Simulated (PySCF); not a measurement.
# MgH: from the state search to spectroscopic constants

What are the lowest state that PBE0 finds, the bond length, vibrational wavenumber and bond energy of MgH, and how much do these hang on the method?

Method: Mg aug-pcseg-1, H aug-pcseg-1, no relativity; program: PySCF 2.14.0.

### Step 1. Input

Settings of the job:

```yaml
atoms: Mg, H
charge: 0
basis: Mg aug-pcseg-1, H aug-pcseg-1
Hamiltonian: no relativity
basis_functions: 23
electrons_treated: 13
masses_in_u: 23.9850, 1.0078
levels: PBE0, PBE, r²SCAN, M06-2X, TPSS, M06-L, LC-ωPBE, HF, MP2, SCS-MP2, CCSD, CCSD(T)
grid: 80 radial by 434 angular points
occupations: held fixed by the projection of orbital angular momentum
dissociation_limit: Mg + H, each in its ground configuration
starting_distance_in_angstrom: 1.675
values_of_2S_to_try: 1, 3
```

On the command line:

```bash
OMP_NUM_THREADS=1 python dia.py task.json out
```

After this run come: PBE0 along the bond; Higher solutions at PBE0; PBE; r²SCAN (meta-GGA); M06-2X (hybrid meta-GGA); TPSS (meta-GGA); M06-L (meta-GGA); LC-ωPBE (range-separated hybrid); UHF (mean field); MP2 and coupled cluster.

What does the calculation give? Wanted: for each run, Re; ωe; De; μ.

As calculated:

Lowest PBE0 solution found, without spin–orbit coupling: ²Σ⁺ (doublet), unpaired electrons σ ↑. The other levels ran on it alone.

```
      level  Re (Å)  ωe (cm⁻¹)  De (eV)  μ (D)
        UHF   1.747       1469     1.10  -1.51
    UHF-MP2   1.743       1469     1.24    n/a
UHF-SCS-MP2   1.743       1466     1.25    n/a
   UHF-CCSD   1.760       1384     1.13    n/a
UHF-CCSD(T)   1.760       1381     1.13    n/a
        PBE   1.771       1352     1.33  -1.25
       TPSS   1.763       1379     1.61  -1.27
     r²SCAN   1.758       1398     1.57  -1.39
      M06-L   1.758       1397     1.35  -1.31
       PBE0   1.757       1402     1.35  -1.33
     M06-2X   1.752       1405     1.24  -1.46
    LC-ωPBE   1.740       1463     1.46  -1.39
   measured  1.7297     1495.2      n/a    n/a
```

De is counted to Mg + H in their ground configurations. A positive dipole means Mg(−)H(+).

Measured values: Huber and Herzberg, Constants of Diatomic Molecules, 1979.

Differences from the measured constants:

```csv
level,Re (mÅ),ωe (%)
UHF,+17,-1.7
UHF-MP2,+13,-1.8
UHF-SCS-MP2,+13,-1.9
UHF-CCSD,+30,-7.4
UHF-CCSD(T),+31,-7.6
PBE,+41,-9.6
TPSS,+33,-7.8
r²SCAN,+29,-6.5
M06-L,+29,-6.5
PBE0,+27,-6.2
M06-2X,+23,-6.1
LC-ωPBE,+10,-2.2
```

**Reading.** Judged by the measured constants: best bond length LC-ωPBE (+10 mÅ), worst PBE (+41 mÅ); best wavenumber UHF (-1.7 %), worst PBE (-9.6 %). In a basis this small the correlated methods are far from their limit, so the ranking is that of method and basis together. Among the levels with a De in the table, it runs from 1.10 eV (UHF) to 1.61 eV (TPSS).

Correlated steps freeze 1 core orbital.

**Sources of the measured values.**

Huber and Herzberg, Constants of Diatomic Molecules, 1979 reports, for the gas: bond length Re 1.7297 Å; harmonic wavenumber ωe 1495.2 cm⁻¹.
